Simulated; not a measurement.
**CH2 (triplet): from Hartree-Fock to the top rungs, STO-3G**

How much of the correlation energy of CH2 (triplet) does each wave-function method recover here?

The runs use an electronic-structure code, Gaussian basis; STO-3G, core rule «outside noble gas», up to 1 orbitals frozen.

Plan: UHF; CCSD(T) on ROHF; CCSD(T) on UHF; BCCD(T) on ROHF; CISD; CCSDT(Q) on ROHF; CCSDT(Q) on UHF; CISDTQ; CCSDTQ on ROHF; CCSDTQ on UHF; CASSCF and MRCISD+Q, 6 electrons in 6 orbitals; CASSCF and NEVPT4(SD), 6 electrons in 6 orbitals; CASSCF and NEVPT2, 6 electrons in 6 orbitals; Full CI.

40 further runs of the same task are left out: 40 set aside as unsound or not needed.

### 1 The geometry

The geometry is an MP2(full)/6-31G* stationary point (not a proven minimum).

3 atoms, charge 0, spin multiplicity 3.

Atoms are counted from 1 here; the program's logs count them from 0.

Bond lengths: C1–H2 1.077 Å, C1–H3 1.077 Å. Angles: H2–C1–H3 131.6°.

In the tables R marks a restricted open-shell determinant and U an unrestricted one; 'valence' is the active space of 6 electrons in 6 orbitals; energies count from the table's Hartree-Fock row.

### 2 UHF

The input, in.yaml:

```yaml
crystal:
  periodic: [false, false, false]
  atoms:
    - {symbol: C, position_ang: [0.000000, 0.000000, 0.063455]}
    - {symbol: H, position_ang: [0.000000, 0.982622, -0.378068]}
    - {symbol: H, position_ang: [0.000000, -0.982622, -0.378068]}
basis:
  gaussian: {orbitals: STO-3G}
magnetization: {spin_polarized: true, initial_magnetization: 2}
hamiltonian: {xc: hf}
output: {orbitals: {seedname: orbitals}}
```

On the command line:

```console
dft run in.yaml --threads 1 --pin off --events-out ev --progress --plain --max-ram 4160MiB --backend cpu
```

The program printed:

```text
Functional definition: HF
  name "HF"
  cite "Fock, Z. Phys. 61, 126 (1930) doi:10.1007/BF01340294"
  parent pbe
  exchange = exact_x
  correlation = 0
85 factors; integrals over basis functions are off by at most 9.5e-6 eV
mean field evaluation 1: about -1045.3002 eV, gradient 6.3e0 eV
mean field evaluation 2: about -1045.3091 eV, gradient 6.3e0 eV
mean field evaluation 4: about -1045.8685 eV, gradient 8.8e-1 eV
mean field evaluation 8: about -1045.8819 eV, gradient 7.9e-3 eV
mean field -1045.88190860 eV, -38.4354512169 hartree, gradient 2.3e-5 eV, S^2 2.017891; 0 other end points of the search recorded, 0 dependent functions left out
reference -1045.88190860 eV, -38.4354512169 hartree; 5, 3 occupied and 2, 4 virtual orbitals, 85 factors
Total energy: -1045.88190860 eV, -38.4354512169 hartree
```

Run time: 0.06 s. Hardware: 1 thread of AMD EPYC 7R13, shared host.

From the report: ⟨S²⟩ of the determinant 2.018 (pure triplet: 2.00).

### 3 CCSD(T) on ROHF

in.yaml: that of step 2 with these lines changed.

```diff
@@ -8,4 +8,3 @@
   gaussian: {orbitals: STO-3G}
-magnetization: {spin_polarized: true, initial_magnetization: 2}
-hamiltonian: {xc: hf}
-output: {orbitals: {seedname: orbitals}}
+magnetization: {spin_polarized: false, initial_magnetization: 2}
+correlation: {method: ccsd_t, electrons: outside_noble_gas}
```

Same command.

The program printed (excerpt; [...] marks lines left out):

```text
Functional definition: HF
  name "HF"
  cite "Fock, Z. Phys. 61, 126 (1930) doi:10.1007/BF01340294"
  parent pbe
[...]
85 factors; integrals over basis functions are off by at most 9.5e-6 eV
[...]
mean field -1045.73885392 eV, -38.4301940545 hartree, gradient 9.1e-7 eV, S^2 2.000000; 0 other end points of the search recorded, 0 dependent functions left out
[...]
1 core orbitals not correlated: weight in the atoms' cores, before any rotation towards them, 1.000 or more for the frozen orbitals, at most 0.000 for the correlated occupied ones
reference -1045.73885392 eV, -38.4301940545 hartree; 4, 2 occupied and 2, 4 virtual orbitals, 85 factors
second order -0.65735259 eV of doubles, -0.05912182 eV of singles
cycle   1  -0.97697094 eV  change   -2.6e-1 eV  update   4.0e-2
[...]
cycle  10  -1.15162420 eV  change   -2.0e-6 eV  update   2.5e-7
perturbative correction -0.00270004 eV, -0.0000992246 hartree
Total energy: -1046.89317816 eV, -38.4726146878 hartree
```

It took 0.21 s on 1 thread of AMD EPYC 7R13, shared host.

From the report: correlation -1.1543 eV; T1 0.021; largest double amplitude 0.06.

### 4 CCSD(T) on UHF

in.yaml: that of step 3 with these lines changed.

```diff
@@ -8,3 +8,3 @@
   gaussian: {orbitals: STO-3G}
-magnetization: {spin_polarized: false, initial_magnetization: 2}
+magnetization: {spin_polarized: true, initial_magnetization: 2}
 correlation: {method: ccsd_t, electrons: outside_noble_gas}
```

Same command.

The program printed (excerpt; [...] marks lines left out):

```text
Functional definition: HF
  name "HF"
  cite "Fock, Z. Phys. 61, 126 (1930) doi:10.1007/BF01340294"
  parent pbe
[...]
85 factors; integrals over basis functions are off by at most 9.5e-6 eV
[...]
mean field -1045.88190860 eV, -38.4354512169 hartree, gradient 7.0e-7 eV, S^2 2.017891; 0 other end points of the search recorded, 0 dependent functions left out
1 core orbitals not correlated: weight in the atoms' cores, before any rotation towards them, 1.000 or more for the frozen orbitals, at most 0.000 for the correlated occupied ones
reference -1045.88190860 eV, -38.4354512169 hartree; 4, 2 occupied and 2, 4 virtual orbitals, 85 factors
second order -0.63521158 eV of doubles, -0.00000000 eV of singles
cycle   1  -0.85498585 eV  change   -2.2e-1 eV  update   3.5e-2
[...]
cycle   9  -1.00908275 eV  change    7.5e-6 eV  update   7.8e-7
perturbative correction -0.00261343 eV, -0.0000960419 hartree
Total energy: -1046.89360479 eV, -38.4726303660 hartree
```

Wall time 0.22 s (1 thread of AMD EPYC 7R13, shared host).

From the report: ⟨S²⟩ of the determinant 2.018 (pure triplet: 2.00); correlation -1.0117 eV; T1 0.004; largest double amplitude 0.06.

### 5 BCCD(T) on ROHF

in.yaml: that of step 4 with these lines changed.

```diff
@@ -8,3 +8,3 @@
   gaussian: {orbitals: STO-3G}
-magnetization: {spin_polarized: true, initial_magnetization: 2}
-correlation: {method: ccsd_t, electrons: outside_noble_gas}
+magnetization: {spin_polarized: false, initial_magnetization: 2}
+correlation: {method: bccd_t, electrons: outside_noble_gas}
```

Launched as before.

The program printed (excerpt; [...] marks lines left out):

```text
Functional definition: HF
  name "HF"
  cite "Fock, Z. Phys. 61, 126 (1930) doi:10.1007/BF01340294"
  parent pbe
[...]
85 factors; integrals over basis functions are off by at most 9.5e-6 eV
[...]
mean field -1045.73885392 eV, -38.4301940545 hartree, gradient 9.1e-7 eV, S^2 2.000000; 0 other end points of the search recorded, 0 dependent functions left out
[...]
1 core orbitals not correlated: weight in the atoms' cores, before any rotation towards them, 1.000 or more for the frozen orbitals, at most 0.000 for the correlated occupied ones
reference -1045.73885392 eV, -38.4301940545 hartree; 4, 2 occupied and 2, 4 virtual orbitals, 85 factors
second order -0.65735259 eV of doubles, -0.05912182 eV of singles
cycle   1  -0.99817373 eV  change   -2.8e-1 eV  update   4.2e-2
[...]
cycle   8  -1.15156934 eV  change    1.2e-6 eV  update   3.0e-6
perturbative correction -0.00258632 eV, -0.0000950455 hartree
Total energy: -1046.89300958 eV, -38.4726084926 hartree
```

Run time: 0.31 s. Hardware: 1 thread of AMD EPYC 7R13, shared host.

From the report: correlation -1.1542 eV; largest double amplitude 0.06.

### 6 CISD

in.yaml: that of step 5 with these lines changed.

```diff
@@ -9,2 +9,2 @@
 magnetization: {spin_polarized: false, initial_magnetization: 2}
-correlation: {method: bccd_t, electrons: outside_noble_gas}
+correlation: {active_space: {ras: {orbitals: [2, 2, 2], electrons: 6, max_holes: 2, max_particles: 2}, fixed_orbitals: true}}
```

Same command.

The program printed:

```text
Functional definition: HF
  name "HF"
  cite "Fock, Z. Phys. 61, 126 (1930) doi:10.1007/BF01340294"
  parent pbe
  exchange = exact_x
  correlation = 0
85 factors; integrals over basis functions are off by at most 9.5e-6 eV
mean field evaluation 1: about -1045.2070 eV, gradient 7.0e0 eV
mean field evaluation 2: about -1045.2160 eV, gradient 7.0e0 eV
mean field evaluation 4: about -1045.7382 eV, gradient 3.2e-1 eV
mean field evaluation 8: about -1045.7389 eV, gradient 2.2e-5 eV
mean field -1045.73885392 eV, -38.4301940545 hartree, gradient 9.1e-7 eV, S^2 2.000000; 0 other end points of the search recorded, 0 dependent functions left out
reference -1045.73885392 eV, -38.4301940545 hartree; 5, 3 occupied and 2, 4 virtual orbitals, 85 factors
state -1046.87715060 eV, -38.4720256857 hartree
Total energy: -1046.87715060 eV, -38.4720256857 hartree
```

Run time: 0.09 s. Hardware: 1 thread of AMD EPYC 7R13, shared host.

From the report: 66 determinants.

### 7 CCSDT(Q) on ROHF

in.yaml: that of step 6 with these lines changed.

```diff
@@ -9,2 +9,2 @@
 magnetization: {spin_polarized: false, initial_magnetization: 2}
-correlation: {active_space: {ras: {orbitals: [2, 2, 2], electrons: 6, max_holes: 2, max_particles: 2}, fixed_orbitals: true}}
+correlation: {method: ccsdt_q, electrons: outside_noble_gas}
```

Same command.

The program printed (excerpt; [...] marks lines left out):

```text
Functional definition: HF
  name "HF"
  cite "Fock, Z. Phys. 61, 126 (1930) doi:10.1007/BF01340294"
  parent pbe
[...]
92 factors; integrals over basis functions are off by at most 1.6e-8 eV
[...]
mean field -1045.73886426 eV, -38.4301944344 hartree, gradient 9.1e-7 eV, S^2 2.000000; 0 other end points of the search recorded, 0 dependent functions left out
[...]
1 core orbitals not correlated: weight in the atoms' cores, before any rotation towards them, 1.000 or more for the frozen orbitals, at most 0.000 for the correlated occupied ones
reference -1045.73886426 eV, -38.4301944344 hartree; 4, 2 occupied and 2, 4 virtual orbitals, 92 factors
second order -0.65735284 eV of doubles, -0.05912179 eV of singles
cycle   1  -0.97697124 eV  change   -2.6e-1 eV  update   4.1e-2
[...]
cycle  11  -1.15589571 eV  change    9.0e-8 eV  update   3.8e-8
perturbative correction -0.00015777 eV, -0.0000057979 hartree
Total energy: -1046.89491774 eV, -38.4726786162 hartree
```

Run time: 1.1 s. Hardware: 1 thread of AMD EPYC 7R13, shared host.

From the report: correlation -1.1561 eV; T1 0.021; largest double amplitude 0.06.

### 8 CCSDT(Q) on UHF

in.yaml: that of step 7 with these lines changed.

```diff
@@ -8,3 +8,3 @@
   gaussian: {orbitals: STO-3G}
-magnetization: {spin_polarized: false, initial_magnetization: 2}
+magnetization: {spin_polarized: true, initial_magnetization: 2}
 correlation: {method: ccsdt_q, electrons: outside_noble_gas}
```

The command is unchanged.

The program printed:

```text
Functional definition: HF
  name "HF"
  cite "Fock, Z. Phys. 61, 126 (1930) doi:10.1007/BF01340294"
  parent pbe
  exchange = exact_x
  correlation = 0
92 factors; integrals over basis functions are off by at most 1.6e-8 eV
mean field evaluation 1: about -1045.3002 eV, gradient 6.3e0 eV
mean field evaluation 2: about -1045.3091 eV, gradient 6.3e0 eV
mean field evaluation 4: about -1045.8685 eV, gradient 8.8e-1 eV
mean field evaluation 8: about -1045.8819 eV, gradient 7.9e-3 eV
mean field evaluation 16: about -1045.8774 eV, gradient 3.2e-1 eV
mean field -1045.88191891 eV, -38.4354515958 hartree, gradient 7.0e-7 eV, S^2 2.017891; 0 other end points of the search recorded, 0 dependent functions left out
1 core orbitals not correlated: weight in the atoms' cores, before any rotation towards them, 1.000 or more for the frozen orbitals, at most 0.000 for the correlated occupied ones
reference -1045.88191891 eV, -38.4354515958 hartree; 4, 2 occupied and 2, 4 virtual orbitals, 92 factors
second order -0.63521183 eV of doubles, -0.00000000 eV of singles
cycle   1  -0.85498621 eV  change   -2.2e-1 eV  update   3.6e-2
cycle   2  -0.99556391 eV  change   -1.4e-1 eV  update   1.7e-2
cycle   3  -1.01156008 eV  change   -1.6e-2 eV  update   5.4e-3
cycle   4  -1.01376485 eV  change   -2.2e-3 eV  update   1.1e-3
cycle   5  -1.01309223 eV  change    6.7e-4 eV  update   2.9e-4
cycle   6  -1.01355081 eV  change   -4.6e-4 eV  update   6.0e-5
cycle   7  -1.01344943 eV  change    1.0e-4 eV  update   1.7e-5
cycle   8  -1.01346789 eV  change   -1.8e-5 eV  update   4.6e-6
cycle   9  -1.01346575 eV  change    2.1e-6 eV  update   9.6e-7
cycle  10  -1.01346668 eV  change   -9.3e-7 eV  update   2.1e-7
cycle  11  -1.01346660 eV  change    7.3e-8 eV  update   4.1e-8
perturbative correction -0.00017019 eV, -0.0000062543 hartree
Total energy: -1046.89555570 eV, -38.4727020609 hartree
```

Run time: 1.3 s. Hardware: 1 thread of AMD EPYC 7R13, shared host.

From the report: ⟨S²⟩ of the determinant 2.018 (pure triplet: 2.00); correlation -1.0136 eV; T1 0.004; largest double amplitude 0.06.

### 9 CISDTQ

in.yaml: that of step 8 with these lines changed.

```diff
@@ -8,3 +8,3 @@
   gaussian: {orbitals: STO-3G}
-magnetization: {spin_polarized: true, initial_magnetization: 2}
-correlation: {method: ccsdt_q, electrons: outside_noble_gas}
+magnetization: {spin_polarized: false, initial_magnetization: 2}
+correlation: {active_space: {ras: {orbitals: [2, 2, 2], electrons: 6, max_holes: 4, max_particles: 4}, fixed_orbitals: true}}
```

The command is unchanged.

The program printed:

```text
Functional definition: HF
  name "HF"
  cite "Fock, Z. Phys. 61, 126 (1930) doi:10.1007/BF01340294"
  parent pbe
  exchange = exact_x
  correlation = 0
85 factors; integrals over basis functions are off by at most 9.5e-6 eV
mean field evaluation 1: about -1045.2070 eV, gradient 7.0e0 eV
mean field evaluation 2: about -1045.2160 eV, gradient 7.0e0 eV
mean field evaluation 4: about -1045.7382 eV, gradient 3.2e-1 eV
mean field evaluation 8: about -1045.7389 eV, gradient 2.2e-5 eV
mean field -1045.73885392 eV, -38.4301940545 hartree, gradient 9.1e-7 eV, S^2 2.000000; 0 other end points of the search recorded, 0 dependent functions left out
reference -1045.73885392 eV, -38.4301940545 hartree; 5, 3 occupied and 2, 4 virtual orbitals, 85 factors
state -1046.89483434 eV, -38.4726755513 hartree
Total energy: -1046.89483434 eV, -38.4726755513 hartree
```

Wall time 0.12 s (1 thread of AMD EPYC 7R13, shared host).

From the report: 104 determinants.

(Part 1 of 2 ends here.)
